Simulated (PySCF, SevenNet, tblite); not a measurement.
## How well does each level of theory give the bulk modulus of zinc-blende AlSb?

Reference value: 58.2 GPa (measured, temperature not stated, not corrected to a static lattice; as tabulated in Toher et al. (2017), arXiv:1611.05714).

```
level (code)       value (GPa)  cell (Å³/atom)  difference (%)
-----------------  -----------  --------------  --------------
GFN1-xTB (tblite)         72.6           26.01             +25
SevenNet-0                49.9           30.23           -14.3
PBE (PySCF)           48.7 ± 1           30.43           -16.3
```

The reference's temperature isn't stated, so close values are not ranked against it.

The measured value isn't corrected to a static lattice, so vibrations enter the comparison. A static lattice is as a rule stiffer than a warm one, by over a tenth in soft solids.  A ± on a computed value is a rough bar: the spread of its extrapolation, a floor set from checks against published values, or a statistical error. GFN1-xTB: the method was fitted mainly to molecules. GFN1-xTB: the run uses a supercell at the zone centre in place of a k mesh. Each level is taken at its own relaxed cell.

Machine-learned potentials (SevenNet-0) are trained on DFT data: a solid inside that data is no test of them.

Differences are worked out from the printed values.
